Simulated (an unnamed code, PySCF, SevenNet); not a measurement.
## How well does each level of theory give the bulk modulus B0 of zinc-blende GaP?

Reference value: 89.6 GPa (measured, 0 K value with the zero-point phonon effect removed; as tabulated in Mejia-Rodriguez and Trickey (2018), arXiv:1807.09216).

```
level (code)                   value (GPa)  cell (Å³/atom)
-----------------------------  -----------  --------------
SevenNet-l3i5                         72.5           20.86
LDA (unnamed code)                          90.0           19.59
PBE (unnamed code)                           [?]           20.87
PBEsol (unnamed code)                        [?]           20.11
r²SCAN (unnamed code)                       87.7           20.25
B3LYP (VWN-RPA form) (unnamed code)          [?]           21.16
HSE06 (unnamed code)                        87.8           20.40
PBE0 (unnamed code)                         89.2           20.35
r²SCAN0 (unnamed code)                       [?]           20.05
r²SCANh (unnamed code)                      90.7           20.17
Hartree–Fock (unnamed code)                 93.5           21.35
MP2 (PySCF)                       90.4 ± 3           20.71
```

Task: What belongs in the gaps?

Result: 
- PBE (unnamed code), value (GPa): 76.7
- PBEsol (unnamed code), value (GPa): 84.9
- B3LYP (VWN-RPA form) (unnamed code), value (GPa): 77.6
- r²SCAN0 (unnamed code), value (GPa): 94.7

Errors against the reference: SevenNet-l3i5 -19.1 %, LDA +0.4 %, PBE -14.4 %, PBEsol -5.2 %, r²SCAN -2.1 %, B3LYP (VWN-RPA form) -13.4 %, HSE06 -2.0 %, PBE0 -0.4 %, r²SCAN0 +5.7 %, r²SCANh +1.2 %, Hartree–Fock +4.4 %, MP2 +0.9 %.

Once the reference is moved by up to 5.0 % (a margin picked here for doubts on the reference and the settings) and values within 1.7 % count as equal, the nearest can be PBE0 (-0.4 %), LDA (+0.4 %), MP2 (+0.9 %), r²SCANh (+1.2 %), HSE06 (-2.0 %), r²SCAN (-2.1 %), Hartree–Fock (+4.4 %), PBEsol (-5.2 %) or r²SCAN0 (+5.7 %). Of all the levels in the table, SevenNet-l3i5 (-19.1 %) misses by most.

A ± on a computed value is a rough bar: the spread of its extrapolation, a floor set from checks against published values, or a statistical error. Each level is taken at its own relaxed cell. Cutoffs and k meshes differ between the levels. The MP2 value leaves the Ga 3d shell out of the correlation, and its bar doesn't cover that. The unnamed code's density-functional and Hartree–Fock values are scalar-relativistic unless marked +SOC, with PAW data made under PBE.

Machine-learned potentials (SevenNet-l3i5) are trained on DFT data: a solid inside that data is no test of them.

Differences are worked out from the printed values.
